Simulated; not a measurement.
# BH3Cl (doublet): from Hartree-Fock to the top rungs at distance Cl1–H2 along a hydrogen transfer = 1.839 Å, cc-pVDZ

How much of the correlation energy of BH3Cl (doublet) does each wave-function method recover here?

Program: an electronic-structure code, Gaussian basis. Level of theory: cc-pVDZ, core rule «outside noble gas», up to 6 orbitals frozen. These are calculated values, not measurements.

The runs, in order: UHF; CCSD(T) on ROHF; CCSD(T) on UHF; BCCD(T) on ROHF; CISD; CCSDT(Q) on ROHF; CCSDT(Q) on UHF; CASSCF and MRCISD+Q, 3 electrons in 3 orbitals; CASSCF and NEVPT2, 3 electrons in 3 orbitals; CASSCF and NEVPT2, 13 electrons in 11 orbitals.

12 further runs of the same task are left out: 5 for a known fault of the program, 1 for a mislabelled method, 6 that didn't finish.

## 1. The system

The geometry derives from fragments relaxed apart (PBE0/def2-TZVP) and kept rigid, so it is no stationary point. A hydrogen atom is moved between rigid fragments.

5 atoms, charge 0, spin multiplicity 2.

Atoms are counted from 1 here; the program's logs count them from 0.

Bond lengths: H2–B3 1.263 Å, B3–H4 1.191 Å, B3–H5 1.191 Å. Angles: H2–B3–H4 115.3°, H2–B3–H5 115.3°, H4–B3–H5 129.4°.

In the tables R marks a restricted open-shell determinant and U an unrestricted one; 'pair' is the active space of 3 electrons in 3 orbitals; 'valence' is the active space of 13 electrons in 11 orbitals; energies count from the table's Hartree-Fock row.

## 2. UHF

File in.yaml:

```yaml
crystal:
  periodic: [false, false, false]
  atoms:
    - {symbol: Cl, position_ang: [-0.865707, 0.000000, 0.000000]}
    - {symbol: H, position_ang: [0.973293, 0.000000, 0.000000]}
    - {symbol: B, position_ang: [2.236293, 0.000000, 0.000000]}
    - {symbol: H, position_ang: [2.745366, 0.000000, 1.077008]}
    - {symbol: H, position_ang: [2.745366, 0.000000, -1.077008]}
basis:
  gaussian: {orbitals: cc-pVDZ}
magnetization: {spin_polarized: true, initial_magnetization: 1}
hamiltonian: {xc: hf}
output: {orbitals: {seedname: orbitals}}
```

On the command line:

```
> dft run in.yaml --threads 1 --pin off --events-out ev --progress --plain --max-ram 2393MiB
```

Output:

```text
Functional definition: HF
  name "HF"
  cite "Fock, Z. Phys. 61, 126 (1930) doi:10.1007/BF01340294"
  parent pbe
  exchange = exact_x
  correlation = 0
455 factors; integrals over basis functions are off by at most 1.5e-3 eV
mean field evaluation 1: about -13218.4836 eV, gradient 1.2e1 eV
mean field evaluation 2: about -13218.5068 eV, gradient 1.2e1 eV
mean field evaluation 4: about -13220.3123 eV, gradient 2.5e0 eV
mean field evaluation 8: about -13220.5335 eV, gradient 2.0e-1 eV
mean field evaluation 16: about -13218.0564 eV, gradient 1.5e1 eV
mean field evaluation 32: about -13217.9687 eV, gradient 1.5e1 eV
mean field evaluation 64: about -13219.6273 eV, gradient 4.2e-1 eV
mean field evaluation 96: about -13214.2780 eV, gradient 3.1e0 eV
mean field -13220.53471375 eV, -485.8456895300 hartree, gradient 4.1e-5 eV, S^2 0.765733; 5 other end points of the search recorded, 0 dependent functions left out
reference -13220.53471375 eV, -485.8456895300 hartree; 13, 12 occupied and 34, 35 virtual orbitals, 455 factors
Total energy: -13220.53471375 eV, -485.8456895300 hartree
```

It took 2.4 s on 1 thread of Intel Xeon Platinum 8375C at 2.90GHz, shared host.

From the report: ⟨S²⟩ of the determinant 0.766 (pure doublet: 0.75).

## 3. CCSD(T) on ROHF

Edit in.yaml of step 2 so:

```diff
@@ -10,4 +10,3 @@
   gaussian: {orbitals: cc-pVDZ}
-magnetization: {spin_polarized: true, initial_magnetization: 1}
-hamiltonian: {xc: hf}
-output: {orbitals: {seedname: orbitals}}
+magnetization: {spin_polarized: false, initial_magnetization: 1}
+correlation: {method: ccsd_t, electrons: outside_noble_gas}
```

Same command.

Output (excerpt; [...] marks lines left out):

```text
Functional definition: HF
  name "HF"
  cite "Fock, Z. Phys. 61, 126 (1930) doi:10.1007/BF01340294"
  parent pbe
[...]
455 factors; integrals over basis functions are off by at most 1.5e-3 eV
[...]
mean field -13220.37573509 eV, -485.8398471719 hartree, gradient 2.8e-6 eV, S^2 0.750000; 12 other end points of the search recorded, 0 dependent functions left out
[...]
determinant -13220.37573509 eV, -485.8398471719 hartree, with singles and doubles -13227.40337439 eV, -486.0981081527 hartree
determinant -13219.52223295 eV, -485.8084815470 hartree, with singles and doubles -13226.43692552 eV, -486.0625918121 hartree
determinant -13219.50401711 eV, -485.8078121272 hartree, with singles and doubles -13226.41973724 eV, -486.0619601543 hartree
6 core orbitals not correlated: weight in the atoms' cores, before any rotation towards them, 1.000 or more for the frozen orbitals, at most 0.000 for the correlated occupied ones
reference -13220.37573509 eV, -485.8398471719 hartree; 7, 6 occupied and 34, 35 virtual orbitals, 455 factors
second order -5.87037880 eV of doubles, -0.09332266 eV of singles
cycle   1  -7.02755881 eV  change    8.0e-5 eV  update   5.4e-4
[...]
cycle   7  -7.02769600 eV  change   -1.9e-6 eV  update   2.5e-6
perturbative correction -0.10806000 eV, -0.0039711316 hartree
Total energy: -13227.51149108 eV, -486.1020813679 hartree
```

Run time: 7.5 s. Hardware: 1 thread of Intel Xeon Platinum 8375C at 2.90GHz, shared host.

From the report: correlation -7.1358 eV; T1 0.019; largest double amplitude 0.05.

## 4. CCSD(T) on UHF

Edit in.yaml of step 3 so:

```diff
@@ -10,3 +10,3 @@
   gaussian: {orbitals: cc-pVDZ}
-magnetization: {spin_polarized: false, initial_magnetization: 1}
+magnetization: {spin_polarized: true, initial_magnetization: 1}
 correlation: {method: ccsd_t, electrons: outside_noble_gas}
```

The command is unchanged.

Output (excerpt; [...] marks lines left out):

```text
Functional definition: HF
  name "HF"
  cite "Fock, Z. Phys. 61, 126 (1930) doi:10.1007/BF01340294"
  parent pbe
[...]
455 factors; integrals over basis functions are off by at most 1.5e-3 eV
[...]
mean field -13220.53471375 eV, -485.8456895300 hartree, gradient 2.5e-6 eV, S^2 0.765733; 12 other end points of the search recorded, 0 dependent functions left out
determinant -13220.53471375 eV, -485.8456895300 hartree, with singles and doubles -13227.40630886 eV, -486.0982159925 hartree
determinant -13219.63235838 eV, -485.8125285817 hartree, with singles and doubles -13226.43964826 eV, -486.0626918709 hartree
determinant -13219.61401018 eV, -485.8118542977 hartree, with singles and doubles -13226.42245190 eV, -486.0620599163 hartree
6 core orbitals not correlated: weight in the atoms' cores, before any rotation towards them, 1.000 or more for the frozen orbitals, at most 0.000 for the correlated occupied ones
reference -13220.53471375 eV, -485.8456895300 hartree; 7, 6 occupied and 34, 35 virtual orbitals, 455 factors
second order -5.78800004 eV of doubles, -0.00000000 eV of singles
cycle   1  -6.87156001 eV  change    3.5e-5 eV  update   6.6e-4
[...]
cycle   7  -6.87174788 eV  change   -4.6e-6 eV  update   2.8e-6
perturbative correction -0.10498990 eV, -0.0038583077 hartree
Total energy: -13227.51145153 eV, -486.1020799144 hartree
```

Run time: 3.9 s. Hardware: 1 thread of Intel Xeon Platinum 8375C at 2.90GHz, shared host.

From the report: ⟨S²⟩ of the determinant 0.766 (pure doublet: 0.75); correlation -6.9767 eV; T1 0.012; largest double amplitude 0.05.

## 5. BCCD(T) on ROHF

Edit in.yaml of step 4 so:

```diff
@@ -10,3 +10,3 @@
   gaussian: {orbitals: cc-pVDZ}
-magnetization: {spin_polarized: true, initial_magnetization: 1}
-correlation: {method: ccsd_t, electrons: outside_noble_gas}
+magnetization: {spin_polarized: false, initial_magnetization: 1}
+correlation: {method: bccd_t, electrons: outside_noble_gas}
```

Same command.

Output (excerpt; [...] marks lines left out):

```text
Functional definition: HF
  name "HF"
  cite "Fock, Z. Phys. 61, 126 (1930) doi:10.1007/BF01340294"
  parent pbe
[...]
455 factors; integrals over basis functions are off by at most 1.5e-3 eV
[...]
mean field -13220.37573509 eV, -485.8398471719 hartree, gradient 2.8e-6 eV, S^2 0.750000; 12 other end points of the search recorded, 0 dependent functions left out
[...]
determinant -13220.37573509 eV, -485.8398471719 hartree, with singles and doubles -13227.40337439 eV, -486.0981081527 hartree
determinant -13219.52223295 eV, -485.8084815470 hartree, with singles and doubles -13226.43692552 eV, -486.0625918121 hartree
determinant -13219.50401711 eV, -485.8078121272 hartree, with singles and doubles -13226.41973724 eV, -486.0619601543 hartree
6 core orbitals not correlated: weight in the atoms' cores, before any rotation towards them, 1.000 or more for the frozen orbitals, at most 0.000 for the correlated occupied ones
reference -13220.37573509 eV, -485.8398471719 hartree; 7, 6 occupied and 34, 35 virtual orbitals, 455 factors
second order -5.87037880 eV of doubles, -0.09332266 eV of singles
cycle   1  -7.02796730 eV  change   -3.3e-4 eV  update   5.3e-3
[...]
cycle   8  -7.02462146 eV  change   -5.0e-6 eV  update   9.9e-6
perturbative correction -0.11088201 eV, -0.0040748387 hartree
Total energy: -13227.51123856 eV, -486.1020720878 hartree
```

Run time: 4.7 s. Hardware: 1 thread of Intel Xeon Platinum 8375C at 2.90GHz, shared host.

From the report: correlation -7.1355 eV; largest double amplitude 0.05.

## 6. CISD

Edit in.yaml of step 5 so:

```diff
@@ -11,2 +11,2 @@
 magnetization: {spin_polarized: false, initial_magnetization: 1}
-correlation: {method: bccd_t, electrons: outside_noble_gas}
+correlation: {active_space: {ras: {orbitals: [6, 1, 34], electrons: 13, max_holes: 2, max_particles: 2}, fixed_orbitals: true}}
```

Launched as before.

Output:

```text
Functional definition: HF
  name "HF"
  cite "Fock, Z. Phys. 61, 126 (1930) doi:10.1007/BF01340294"
  parent pbe
  exchange = exact_x
  correlation = 0
455 factors; integrals over basis functions are off by at most 1.5e-3 eV
mean field evaluation 1: about -13218.2937 eV, gradient 1.5e1 eV
mean field evaluation 2: about -13218.3157 eV, gradient 1.5e1 eV
mean field evaluation 4: about -13220.1740 eV, gradient 2.9e0 eV
mean field evaluation 8: about -13220.3711 eV, gradient 6.2e-1 eV
mean field evaluation 16: about -13220.3757 eV, gradient 2.8e-6 eV
mean field evaluation 32: about -13219.5040 eV, gradient 8.2e-6 eV
mean field evaluation 64: about -13220.3749 eV, gradient 3.2e-1 eV
mean field evaluation 96: about -13220.3712 eV, gradient 5.8e-1 eV
mean field -13220.37573509 eV, -485.8398471719 hartree, gradient 2.8e-6 eV, S^2 0.750000; 12 other end points of the search recorded, 0 dependent functions left out
reference -13220.37573509 eV, -485.8398471719 hartree; 13, 12 occupied and 34, 35 virtual orbitals, 455 factors
state -13226.85350802 eV, -486.0779009365 hartree
Total energy: -13226.85350802 eV, -486.0779009365 hartree
```

Run time: 4.9 s. Hardware: 1 thread of Intel Xeon Platinum 8375C at 2.90GHz, shared host.

From the report: 29,323 determinants.

## 7. CCSDT(Q) on ROHF

Edit in.yaml of step 6 so:

```diff
@@ -11,2 +11,2 @@
 magnetization: {spin_polarized: false, initial_magnetization: 1}
-correlation: {active_space: {ras: {orbitals: [6, 1, 34], electrons: 13, max_holes: 2, max_particles: 2}, fixed_orbitals: true}}
+correlation: {method: ccsdt_q, electrons: outside_noble_gas}
```

Launched as before.

Output (excerpt; [...] marks lines left out):

```text
Functional definition: HF
  name "HF"
  cite "Fock, Z. Phys. 61, 126 (1930) doi:10.1007/BF01340294"
  parent pbe
[...]
871 factors; integrals over basis functions are off by at most 2.3e-7 eV
[...]
mean field -13220.37575396 eV, -485.8398478655 hartree, gradient 9.0e-6 eV, S^2 0.750000; 12 other end points of the search recorded, 0 dependent functions left out
[...]
determinant -13220.37575396 eV, -485.8398478655 hartree, with singles and doubles -13227.40340556 eV, -486.0981092984 hartree
determinant -13219.52224968 eV, -485.8084821617 hartree, with singles and doubles -13226.43694916 eV, -486.0625926806 hartree
determinant -13219.50403251 eV, -485.8078126930 hartree, with singles and doubles -13226.41975975 eV, -486.0619609815 hartree
6 core orbitals not correlated: weight in the atoms' cores, before any rotation towards them, 1.000 or more for the frozen orbitals, at most 0.000 for the correlated occupied ones
reference -13220.37575396 eV, -485.8398478655 hartree; 7, 6 occupied and 34, 35 virtual orbitals, 871 factors
second order -5.87041345 eV of doubles, -0.09332261 eV of singles
cycle   1  -6.76762601 eV  change   -8.0e-1 eV  update   6.5e-2
[...]
cycle  18  -7.15526782 eV  change    1.1e-6 eV  update   6.5e-7
perturbative correction -0.00726502 eV, -0.0002669846 hartree
Total energy: -13227.53828680 eV, -486.1030660925 hartree
```

Run time: 53 s. Hardware: 1 thread of Intel Xeon Platinum 8375C at 2.90GHz, shared host; peak memory 0.71 GiB.

From the report: correlation -7.1625 eV; T1 0.019; largest double amplitude 0.05.

[end of part 1 of 2]
